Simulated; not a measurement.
# NS (doublet): correlated methods under varied settings at distance N1–S2 = 2.003 Å

Aim: run NS (doublet) at one geometry under a spread of methods and options, and see what each costs and gives.

Computed with an electronic-structure code, Gaussian basis. Level: the settings change from run to run.

27 further runs of the same task are left out: 7 for a known fault of the program, 17 that didn't finish, 3 set aside as unsound or not needed.

## Step 1: The geometry

The geometry derives from a PBE0/def2-TZVP stationary point (not a proven minimum). One bond is set to the value named and the two fragments are kept rigid.

2 atoms, charge 0, spin multiplicity 2.

Atoms are counted from 1 here; the program's logs count them from 0.

No contacts short enough for the rule that draws bonds.

## Step 2: NEVPT2(1,2)/cc-pVDZ

The input, in.yaml:

```yaml
crystal:
  periodic: [false, false, false]
  atoms:
    - {symbol: N, position_ang: [0.000000, 0.000000, 0.000000]}
    - {symbol: S, position_ang: [0.000000, 0.000000, 2.003000]}
basis:
  gaussian: {orbitals: cc-pVDZ}
magnetization: {spin_polarized: false, initial_magnetization: 1}
correlation: {method: sc_nevpt2, electrons: valence, active_space: {window: {electrons: 1, orbitals: 2}}}
scf: {lower_state_search: off}
```

Launch:

```sh
$ dft run in.yaml --threads 1 --pin off --events-out ev --progress --plain --max-ram 2393MiB
```

The program printed:

```text
Functional definition: HF
  name "HF"
  cite "Fock, Z. Phys. 61, 126 (1930) doi:10.1007/BF01340294"
  parent pbe
  exchange = exact_x
  correlation = 0
these checks for a lower state are left out or cut short: stability, starts, cluster_reference, orbital_swaps, neighbouring_geometries, increment
330 factors; integrals over basis functions are off by at most 1.2e-3 eV
mean field evaluation 1: about -12292.1363 eV, gradient 1.1e1 eV
mean field evaluation 2: about -12292.1629 eV, gradient 1.1e1 eV
mean field evaluation 4: about -12292.7163 eV, gradient 8.0e0 eV
mean field evaluation 8: about -12293.3153 eV, gradient 7.1e-1 eV
mean field evaluation 16: about -12293.3433 eV, gradient 1.9e-2 eV
mean field -12293.34327521 eV, -451.7720326365 hartree, gradient 5.9e-6 eV, S^2 0.750000; 0 other end points of the search recorded, 0 dependent functions left out
reference -12293.34327521 eV, -451.7720326365 hartree; 12, 11 occupied and 20, 21 virtual orbitals, 330 factors
state -12293.34327521 eV, -451.7720326365 hartree
state -12293.34327521 eV, -451.7720326365 hartree; corrected -12301.26374129 eV, -452.0631043965 hartree
WARN: 1 active orbitals are nearly empty or full. The corrections depend on them more than the energy does, and are more stable in an active space without them
Total energy: -12301.26374129 eV, -452.0631043965 hartree
Checks for a lower state left out: stability, starts, cluster_reference, orbital_swaps, neighbouring_geometries, increment
```

It took 0.3 s on 1 thread of Intel Xeon Platinum 8488C, shared host.

From the report: 1 determinant; active occupations 1.00, 0.00. The report marks this result as in doubt.

## Step 3: HF/cc-pVDZ

The input, in.yaml:

```yaml
crystal:
  periodic: [false, false, false]
  atoms:
    - {symbol: N, position_ang: [0.000000, 0.000000, 0.000000]}
    - {symbol: S, position_ang: [0.000000, 0.000000, 2.003000]}
basis:
  gaussian: {orbitals: cc-pVDZ}
magnetization: {spin_polarized: false, initial_magnetization: 1}
hamiltonian: {xc: hf}
output: {forces: true, orbitals: {seedname: orbitals}}
```

The command is unchanged.

The program printed, shortened:

```text
Functional definition: HF
  name "HF"
  cite "Fock, Z. Phys. 61, 126 (1930) doi:10.1007/BF01340294"
  parent pbe
[...]
330 factors; integrals over basis functions are off by at most 1.2e-3 eV
[...]
mean field -12293.35746747 eV, -451.7725541924 hartree, gradient 3.4e-5 eV, S^2 0.750000; 6 other end points of the search recorded, 0 dependent functions left out
[...]
reference -12293.35746747 eV, -451.7725541924 hartree; 12, 11 occupied and 20, 21 virtual orbitals, 330 factors
Total energy: -12293.35746747 eV, -451.7725541924 hartree
Atom 0 at     0.000000     0.000000     0.000000 Å, force     0.000000    -0.000000     6.034094 eV/Å
Atom 1 at     0.000000     0.000000     2.003000 Å, force    -0.000000    -0.000000    -6.034094 eV/Å
Dipole moment:     0.000000    -0.000000     0.188368 e Å
```

It took 0.54 s on 1 thread of Intel Xeon Platinum 8488C, shared host.

## Step 4: MRCISD+Q(1,7)/def2-SVP

The input, in.yaml:

```yaml
crystal:
  periodic: [false, false, false]
  atoms:
    - {symbol: N, position_ang: [0.000000, 0.000000, 0.000000]}
    - {symbol: S, position_ang: [0.000000, 0.000000, 2.003000]}
basis:
  gaussian: {orbitals: def2-SVP}
magnetization: {spin_polarized: false, initial_magnetization: 1}
correlation: {method: fic_mrcisd_q, electrons: outside_noble_gas, active_space: {window: {electrons: 1, orbitals: 7}, states: [{multiplicity: 2, weights: [0.5, 0.5]}], root: 0}}
scf: {lower_state_search: full}
```

Launched as before.

The program printed, shortened:

```text
Functional definition: HF
  name "HF"
  cite "Fock, Z. Phys. 61, 126 (1930) doi:10.1007/BF01340294"
  parent pbe
[...]
517 factors; integrals over basis functions are off by at most 1.0e-7 eV
[...]
mean field -12288.27541234 eV, -451.5857921113 hartree, gradient 2.0e-6 eV, S^2 0.750000; 14 other end points of the search recorded, 0 dependent functions left out
reference -12288.27541234 eV, -451.5857921113 hartree; 12, 11 occupied and 20, 21 virtual orbitals, 517 factors
state -12288.00394763 eV, -451.5758159672 hartree
state -12288.00394763 eV, -451.5758159670 hartree
contracted CI cycle   1: correlation 0.00000000 eV, 0.0000000000 hartree, residual 2.27e1 eV
contracted CI cycle   2: correlation -6.89814793 eV, -0.2535022608 hartree, residual 5.24e0 eV
contracted CI cycle   3: correlation -7.55734031 eV, -0.2777271337 hartree, residual 2.98e0 eV
contracted CI cycle   4: correlation -7.77652850 eV, -0.2857821513 hartree, residual 1.58e0 eV
[...]
contracted CI cycle  10: correlation -7.86617643 eV, -0.2890766521 hartree, residual 1.83e-2 eV
contracted CI cycle  11: correlation -7.86618354 eV, -0.2890769130 hartree, residual 8.23e-3 eV
contracted CI cycle  12: correlation -7.86618491 eV, -0.2890769636 hartree, residual 3.93e-3 eV
contracted CI cycle  13: correlation -7.86618522 eV, -0.2890769751 hartree, residual 1.77e-3 eV
contracted CI cycle  14: correlation -7.86618529 eV, -0.2890769776 hartree, residual 7.79e-4 eV
contracted CI cycle  15: correlation -7.86618531 eV, -0.2890769781 hartree, residual 2.99e-4 eV
contracted CI cycle  16: correlation -7.86618531 eV, -0.2890769782 hartree, residual 1.18e-4 eV
state -12288.00394763 eV, -451.5758159672 hartree; corrected -12298.06777781 eV, -451.9456549047 hartree
state -12288.00394763 eV, -451.5758159670 hartree; corrected -12298.06777780 eV, -451.9456549045 hartree
WARN: 5 active orbitals are nearly empty or full. The corrections depend on them more than the energy does, and are more stable in an active space without them
Total energy: -12298.06777781 eV, -451.9456549047 hartree
```

Run time: 3.3 s. Hardware: 1 thread of Intel Xeon Platinum 8488C, shared host.

From the report: 1 determinant; active occupations (of the averaged states) 0.50, 0.50, 0.00, 0.00, 0.00, 0.00, 0.00. The report marks this result as in doubt.

## Step 5: BCCD(T) on UHF/cc-pVDZ

The input, in.yaml:

```yaml
crystal:
  periodic: [false, false, false]
  atoms:
    - {symbol: N, position_ang: [0.000000, 0.000000, 0.000000]}
    - {symbol: S, position_ang: [0.000000, 0.000000, 2.003000]}
basis:
  gaussian: {orbitals: cc-pVDZ}
magnetization: {spin_polarized: true, initial_magnetization: 1}
correlation: {method: bccd_t, electrons: outside_noble_gas}
output: {forces: true}
```

Same command.

The program printed, shortened:

```text
Functional definition: HF
  name "HF"
  cite "Fock, Z. Phys. 61, 126 (1930) doi:10.1007/BF01340294"
  parent pbe
[...]
330 factors; integrals over basis functions are off by at most 1.2e-3 eV
[...]
mean field -12296.44511441 eV, -451.8860231247 hartree, gradient 2.7e-6 eV, S^2 2.036246; 8 other end points of the search recorded, 0 dependent functions left out
determinant -12296.44511441 eV, -451.8860231247 hartree, with singles and doubles -12302.91368306 eV, -452.1237386380 hartree
determinant -12295.29333339 eV, -451.8436959530 hartree, with singles and doubles -12302.33938991 eV, -452.1026337542 hartree
determinant -12294.89933211 eV, -451.8292166730 hartree, with singles and doubles -12301.56960853 eV, -452.0743448102 hartree
determinant -12293.89293367 eV, -451.7922322124 hartree, with singles and doubles -12299.93159603 eV, -452.0141489609 hartree
6 core orbitals not correlated: weight in the atoms' cores, before any rotation towards them, 1.000 or more for the frozen orbitals, at most 0.000 for the correlated occupied ones
reference -12296.44511441 eV, -451.8860231247 hartree; 6, 5 occupied and 20, 21 virtual orbitals, 330 factors
second order -5.15084320 eV of doubles, -0.00000000 eV of singles
cycle   1  -6.43763109 eV  change    3.1e-2 eV  update   4.1e-2
[...]
cycle  22  -6.42912718 eV  change    1.4e-6 eV  update   4.9e-7
perturbative correction -0.40020384 eV, -0.0147072199 hartree
WARN: the results are in doubt because among natural orbitals full CI differs from the method by -0.121 eV
[...]
Total energy: -12303.27444543 eV, -452.1369964108 hartree
Atom 0 at     0.000000     0.000000     0.000000 Å, force     0.000000    -0.000000     4.851271 eV/Å
Atom 1 at     0.000000     0.000000     2.003000 Å, force    -0.000000     0.000000    -4.851271 eV/Å
Dipole moment:    -0.000000    -0.000000     0.140945 e Å
In doubt: among natural orbitals full CI differs from the method by -0.121 eV
```

Wall time 3 s (1 thread of Intel Xeon Platinum 8488C, shared host).

From the report: ⟨S²⟩ of the determinant 2.036 (pure doublet: 0.75); correlation -6.8293 eV; largest double amplitude 0.14. The determinant is far from a pure spin state, so its energy mixes those of several spin states (harmless only where they are near-degenerate, as at dissociation). Mind the lines of doubt at the end of the log.

## Step 6: CASSCF(3,3)/cc-pVDZ

The input, in.yaml:

```yaml
crystal:
  periodic: [false, false, false]
  atoms:
    - {symbol: N, position_ang: [0.000000, 0.000000, 0.000000]}
    - {symbol: S, position_ang: [0.000000, 0.000000, 2.003000]}
basis:
  gaussian: {orbitals: cc-pVDZ}
magnetization: {spin_polarized: false, initial_magnetization: 1}
correlation: {active_space: {window: {electrons: 3, orbitals: 3}}}
accuracy: high
output: {forces: true}
```

The command is unchanged.

The program printed, shortened:

```text
Functional definition: HF
  name "HF"
  cite "Fock, Z. Phys. 61, 126 (1930) doi:10.1007/BF01340294"
  parent pbe
[...]
605 factors; integrals over basis functions are off by at most 3.0e-9 eV
[...]
mean field -12293.35752036 eV, -451.7725561361 hartree, gradient 6.3e-8 eV, S^2 0.750000; 8 other end points of the search recorded, 0 dependent functions left out
reference -12293.35752036 eV, -451.7725561361 hartree; 12, 11 occupied and 20, 21 virtual orbitals, 605 factors
state -12295.93718928 eV, -451.8673572204 hartree
the orbitals are reached from a further start. From the first start the search ends at -12294.37023238 eV, -451.8097726165 hartree
[...]
Total energy: -12295.93718928 eV, -451.8673572204 hartree
Atom 0 at     0.000000     0.000000     0.000000 Å, force     0.000000    -0.000000     5.003914 eV/Å
Atom 1 at     0.000000     0.000000     2.003000 Å, force    -0.000000     0.000000    -5.003914 eV/Å
Dipole moment:    -0.000000     0.000000     0.110989 e Å
```

Wall time 1.5 s (1 thread of Intel Xeon Platinum 8488C, shared host).

From the report: 9 determinants; active occupations 1.45, 1.00, 0.55.

## Step 7: CCSDT(Q)/STO-3G

The input, in.yaml:

```yaml
crystal:
  periodic: [false, false, false]
  atoms:
    - {symbol: N, position_ang: [0.000000, 0.000000, 0.000000]}
    - {symbol: S, position_ang: [0.000000, 0.000000, 2.003000]}
basis:
  gaussian: {orbitals: STO-3G}
magnetization: {spin_polarized: true, initial_magnetization: 1}
hamiltonian: {xc: {name: B3LYP}}
correlation: {method: ccsdt_q, electrons: outside_noble_gas}
accuracy: high
scf: {lower_state_search: off}
output: {forces: true}
```

The command is unchanged.

The program printed, shortened:

```text
Functional definition: B3LYP
  name "B3LYP"
  cite "Stephens, Devlin, Chabalowski & Frisch, J. Phys. Chem. 98, 11623 (1994) doi:10.1021/j100096a001"
  cite "Becke, Phys. Rev. A 38, 3098 (1988) doi:10.1103/PhysRevA.38.3098"
  cite "Lee, Yang & Parr, Phys. Rev. B 37, 785 (1988) doi:10.1103/PhysRevB.37.785"
  cite "Vosko, Wilk & Nusair, Can. J. Phys. 58, 1200 (1980) doi:10.1139/p80-159"
[...]
223 factors; integrals over basis functions are off by at most 1.3e-8 eV
[...]
mean field -12181.43480729 eV, -447.6594722947 hartree, gradient 1.1e-8 eV, S^2 1.566985; 0 other end points of the search recorded, 0 dependent functions left out
6 core orbitals not correlated: weight in the atoms' cores, before any rotation towards them, 1.000 or more for the frozen orbitals, at most 0.000 for the correlated occupied ones
reference -12158.40189458 eV, -446.8130283651 hartree; 6, 5 occupied and 2, 3 virtual orbitals, 223 factors
second order -1.69546019 eV of doubles, -0.45870305 eV of singles
cycle   1  -1.97595611 eV  change    2.0e-1 eV  update   9.6e-2
[...]
cycle  58  -2.54542956 eV  change  -1.3e-10 eV  update  1.7e-10
perturbative correction -0.03147587 eV, -0.0011567168 hartree
[...]
Total energy: -12160.97880001 eV, -446.9077278930 hartree
Atom 0 at     0.000000     0.000000     0.000000 Å, force     0.000000    -0.000000     4.619168 eV/Å
Atom 1 at     0.000000     0.000000     2.003000 Å, force    -0.000000     0.000000    -4.619168 eV/Å
Dipole moment:    -0.000000    -0.000000     0.120494 e Å
Checks for a lower state left out: starts, cluster_reference, orbital_swaps, neighbouring_geometries, increment
```

Run time: 4.8 s. Hardware: 1 thread of Intel Xeon Platinum 8488C, shared host.

From the report: ⟨S²⟩ of the determinant 1.567 (pure doublet: 0.75); correlation -2.5769 eV; T1 0.033; largest double amplitude 0.37. The determinant is far from a pure spin state, so its energy mixes those of several spin states (harmless only where they are near-degenerate, as at dissociation). The orbitals are Kohn-Sham ones, so correlation energy and T1 don't compare with those on Hartree-Fock orbitals.

## Step 8: All runs side by side

 † marks a result that the program doubts.

| level | correlated | functions | energy (eV) | time |
| --- | --- | --- | --- | --- |
| NEVPT2(1,2)/cc-pVDZ † | valence | 32 | -12301.2637 | 0.3 s |
| HF/cc-pVDZ |  | 32 | -12293.3575 | 0.54 s |
| MRCISD+Q(1,7)/def2-SVP (lowest root of an average) † | outside noble gas | 32 | -12298.0678 | 3.3 s |
| BCCD(T) on UHF/cc-pVDZ † | outside noble gas | 32 | -12303.2744 | 3 s |
| CASSCF(3,3)/cc-pVDZ |  | 32 | -12295.9372 | 1.5 s |
| CCSDT(Q)/STO-3G (on B3LYP orbitals) | outside noble gas | 14 | -12160.9788 | 4.8 s |

## Step 9: Summary of results

| quantity | value |
| --- | --- |
| runs | 6 |
| quickest | NEVPT2(1,2)/cc-pVDZ †, 0.3 s |
| slowest | CCSDT(Q)/STO-3G (on B3LYP orbitals), 4.8 s |

**Reading.** Total energies in different bases, with other cores or another treatment of relativity can't be set against each other. CCSDT(Q)/STO-3G (on B3LYP orbitals) took 16 times as long as NEVPT2(1,2)/cc-pVDZ †; the jobs differ in more than the method.
